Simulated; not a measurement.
# BH− (doublet): trial inputs and their diagnosis

2 inputs are run for BH− (doublet) as typed; the log has to tell whether the result can be used and what must change.

Computed with an electronic-structure code, Gaussian basis. Level: the settings change from run to run.

18 further runs of the same task are left out: 8 that didn't finish, 10 set aside as unsound or not needed.

**1. The geometry**

The geometry is a PBE0/def2-TZVPD stationary point (not a proven minimum).

2 atoms, charge -1, spin multiplicity 2.

Atoms are counted from 1 here; the program's logs count them from 0.

Bond lengths: B1–H2 1.263 Å.

**2. Attempt 1**

The input, in.yaml:

```yaml
crystal:
  periodic: [false, false, false]
  atoms:
    - {symbol: B, position_ang: [0.000000, 0.000000, 0.000000]}
    - {symbol: H, position_ang: [0.000000, 0.000000, 1.262771]}
basis:
  gaussian: {orbitals: STO-3G}
total_charge: -1
magnetization: {spin_polarized: false, initial_magnetization: 1}
correlation: {active_space: {ras: {orbitals: [2, 1, 2], electrons: 6, max_holes: 2, max_particles: 2}, fixed_orbitals: true}}
```

The run is started by

```bash
$ dft run in.yaml --threads 1 --pin off --events-out ev --progress --plain --max-ram 2393MiB
```

Log:

```text
Functional definition: HF
  name "HF"
  cite "Fock, Z. Phys. 61, 126 (1930) doi:10.1007/BF01340294"
  parent pbe
  exchange = exact_x
  correlation = 0
72 factors; integrals over basis functions are off by at most 9.0e-7 eV
mean field evaluation 1: about -666.4826 eV, gradient 5.0e0 eV
mean field evaluation 2: about -666.4917 eV, gradient 5.0e0 eV
mean field evaluation 4: about -666.6236 eV, gradient 3.9e-2 eV
mean field evaluation 8: about -666.6235 eV, gradient 9.9e-6 eV
mean field -666.62346931 eV, -24.4979606435 hartree, gradient 9.9e-6 eV, S^2 0.750000; 2 other end points of the search recorded, 0 dependent functions left out
reference -666.62346931 eV, -24.4979606435 hartree; 4, 3 occupied and 2, 3 virtual orbitals, 72 factors
Error: 6 electrons in 5 orbitals form no window around the highest filled level of the reference
```

It took 0.03 s on 1 thread of Arm Neoverse V2, shared host.

What is wrong: The run stopped with an error. The electron count of the restricted space is wrong. To mend it, count the correlated electrons again.

**3. Attempt 2**

The input, in.yaml:

```yaml
crystal:
  periodic: [false, false, false]
  atoms:
    - {symbol: B, position_ang: [0.050000, 0.300000, 1.262771]}
    - {symbol: H, position_ang: [0.000000, 0.000000, 1.262771]}
basis:
  gaussian: {orbitals: aug-cc-pVDZ, fitting: {mean_field: def2-universal-jkfit}}
total_charge: -1
magnetization: {spin_polarized: true, initial_magnetization: 1}
hamiltonian: {xc: {name: PBE}}
correlation: {method: ccsdt, electrons: outside_noble_gas}
output: {forces: true}
```

The command is unchanged.

Log:

```text
Functional definition: PBE
  name "PBE"
  cite "Perdew, Burke & Ernzerhof, Phys. Rev. Lett. 77, 3865 (1996) doi:10.1103/PhysRevLett.77.3865"
  parent pbe
  parameter kappa = 0.804
  parameter beta = 0.06672455060314922
  exchange = pbe_x(kappa = kappa, mu = beta*pi^2/3)
  correlation = pbe_c(beta = beta)
93 factors; integrals over basis functions are off by at most 2.0e-1 eV
mean field evaluation 1: about -600.2792 eV, gradient 1.4e1 eV
mean field evaluation 2: about -600.2884 eV, gradient 1.4e1 eV
mean field evaluation 4: about -601.0993 eV, gradient 8.3e0 eV
mean field evaluation 8: about -601.9833 eV, gradient 7.6e-2 eV
mean field evaluation 16: about -601.9833 eV, gradient 2.2e-6 eV
mean field evaluation 32: about -601.9742 eV, gradient 3.5e-2 eV
mean field evaluation 64: about -601.0724 eV, gradient 1.9e-6 eV
mean field evaluation 96: about -600.6426 eV, gradient 1.5e0 eV
mean field evaluation 128: about -601.9681 eV, gradient 1.4e0 eV
mean field evaluation 160: about -577.2278 eV, gradient 1.5e1 eV
mean field -602.04923147 eV, -22.1249011728 hartree, gradient 2.1e-6 eV, S^2 1.138432; 17 other end points of the search recorded, 0 dependent functions left out
1 core orbitals not correlated: weight in the atoms' cores, before any rotation towards them, 0.999 or more for the frozen orbitals, at most 0.000 for the correlated occupied ones
reference -597.41481525 eV, -21.9545895181 hartree; 3, 2 occupied and 28, 29 virtual orbitals, 93 factors
second order -2.11349922 eV of doubles, -0.13927150 eV of singles
cycle   1  -2.60328044 eV  change   -3.5e-1 eV  update   7.0e-2
cycle   2  -2.74730571 eV  change   -1.4e-1 eV  update   4.3e-2
cycle   3  -2.90682654 eV  change   -1.6e-1 eV  update   2.7e-2
cycle   4  -2.92209650 eV  change   -1.5e-2 eV  update   1.8e-2
cycle   5  -2.94634273 eV  change   -2.4e-2 eV  update   1.5e-2
cycle   6  -2.96928424 eV  change   -2.3e-2 eV  update   1.0e-2
cycle   7  -2.97828962 eV  change   -9.0e-3 eV  update   7.6e-3
cycle   8  -2.98345329 eV  change   -5.2e-3 eV  update   5.2e-3
cycle   9  -2.98982946 eV  change   -6.4e-3 eV  update   3.6e-3
cycle  10  -2.99074273 eV  change   -9.1e-4 eV  update   2.5e-3
cycle  11  -2.99184675 eV  change   -1.1e-3 eV  update   1.7e-3
cycle  12  -2.99269853 eV  change   -8.5e-4 eV  update   1.0e-3
cycle  13  -2.99328041 eV  change   -5.8e-4 eV  update   6.6e-4
cycle  14  -2.99372437 eV  change   -4.4e-4 eV  update   4.3e-4
cycle  15  -2.99398532 eV  change   -2.6e-4 eV  update   3.2e-4
cycle  16  -2.99397234 eV  change    1.3e-5 eV  update   2.3e-4
cycle  17  -2.99390933 eV  change    6.3e-5 eV  update   1.8e-4
cycle  18  -2.99385599 eV  change    5.3e-5 eV  update   1.6e-4
cycle  19  -2.99386710 eV  change   -1.1e-5 eV  update   1.5e-4
cycle  20  -2.99392037 eV  change   -5.3e-5 eV  update   1.4e-4
cycle  21  -2.99397432 eV  change   -5.4e-5 eV  update   1.4e-4
cycle  22  -2.99400568 eV  change   -3.1e-5 eV  update   1.4e-4
cycle  23  -2.99403516 eV  change   -2.9e-5 eV  update   1.4e-4
cycle  24  -2.99404505 eV  change   -9.9e-6 eV  update   1.3e-4
cycle  25  -2.99405800 eV  change   -1.3e-5 eV  update   1.3e-4
cycle  26  -2.99406953 eV  change   -1.2e-5 eV  update   1.3e-4
cycle  27  -2.99407358 eV  change   -4.0e-6 eV  update   1.3e-4
cycle  28  -2.99407274 eV  change    8.3e-7 eV  update   1.3e-4
cycle  29  -2.99407377 eV  change   -1.0e-6 eV  update   1.3e-4
cycle  30  -2.99407444 eV  change   -6.7e-7 eV  update   1.3e-4
cycle  31  -2.99407510 eV  change   -6.7e-7 eV  update   1.3e-4
cycle  32  -2.99411711 eV  change   -4.2e-5 eV  update   1.3e-4
cycle  33  -2.99418702 eV  change   -7.0e-5 eV  update   1.3e-4
cycle  34  -2.99419130 eV  change   -4.3e-6 eV  update   1.2e-4
cycle  35  -2.99426976 eV  change   -7.8e-5 eV  update   1.2e-4
cycle  36  -2.99425790 eV  change    1.2e-5 eV  update   1.2e-4
cycle  37  -2.99486904 eV  change   -6.1e-4 eV  update   1.1e-4
cycle  38  -2.99479691 eV  change    7.2e-5 eV  update   3.2e-4
cycle  39  -2.99480013 eV  change   -3.2e-6 eV  update   2.6e-4
cycle  40  -2.99470443 eV  change    9.6e-5 eV  update   2.5e-4
cycle  41  -2.99447848 eV  change    2.3e-4 eV  update   1.9e-4
cycle  42  -2.99521330 eV  change   -7.3e-4 eV  update   9.1e-5
cycle  43  -2.99450474 eV  change    7.1e-4 eV  update   3.6e-4
cycle  44  -2.99586256 eV  change   -1.4e-3 eV  update   1.4e-4
cycle  45  -2.99505140 eV  change    8.1e-4 eV  update   7.2e-4
cycle  46  -2.99478053 eV  change    2.7e-4 eV  update   1.9e-4
cycle  47  -2.99495318 eV  change   -1.7e-4 eV  update   2.6e-5
cycle  48  -2.99476530 eV  change    1.9e-4 eV  update   1.2e-4
cycle  49  -2.99480243 eV  change   -3.7e-5 eV  update   1.8e-5
cycle  50  -2.99482080 eV  change   -1.8e-5 eV  update   7.9e-6
cycle  51  -2.99480043 eV  change    2.0e-5 eV  update   1.0e-5
cycle  52  -2.99479425 eV  change    6.2e-6 eV  update   6.1e-6
cycle  53  -2.99480815 eV  change   -1.4e-5 eV  update   8.2e-6
cycle  54  -2.99481145 eV  change   -3.3e-6 eV  update   2.7e-6
cycle  55  -2.99481626 eV  change   -4.8e-6 eV  update   2.3e-6
cycle  56  -2.99482043 eV  change   -4.2e-6 eV  update   1.9e-6
cycle  57  -2.99482177 eV  change   -1.3e-6 eV  update   1.5e-6
cycle  58  -2.99482246 eV  change   -6.9e-7 eV  update   1.3e-6
cycle  59  -2.99482331 eV  change   -8.6e-7 eV  update   1.2e-6
cycle  60  -2.99482434 eV  change   -1.0e-6 eV  update   1.0e-6
cycle  61  -2.99482554 eV  change   -1.2e-6 eV  update   8.4e-7
cycle  62  -2.99482611 eV  change   -5.8e-7 eV  update   6.8e-7
cycle  63  -2.99482592 eV  change    1.9e-7 eV  update   5.4e-7
the calculation of the forces begins
Total energy: -600.40964117 eV, -22.0646473407 hartree
Atom 0 at     0.050000     0.300000     1.262771 Å, force    84.567998   507.407989    -0.000002 eV/Å
Atom 1 at     0.000000     0.000000     1.262771 Å, force   -84.567998  -507.407989     0.000002 eV/Å
Dipole moment:    -0.074729    -0.448375     0.005290 e Å
```

Wall time 19 s (1 thread of Arm Neoverse V2, shared host).

**Diagnosis.** The run converged, which proves nothing about the input. One atom lies on top of another. The shortest distance is 0.30 Å, against 1.26 Å in the geometry of step 1. Its energy belongs to another geometry. Cure: restore its position.

**4. Summary**

| attempt | level | ended | cause | time |
| --- | --- | --- | --- | --- |
| 1 | CISD/STO-3G | stopped by an error | the electron count of the restricted space is wrong | 0.03 s |
| 2 | CCSDT/aug-cc-pVDZ | converged | one atom lies on top of another | 19 s |

1 stopped by an error, 1 converged. The input that converges on a wrong geometry or spin is the dangerous one: no error points at it, so geometry and ⟨S²⟩ have to be checked.
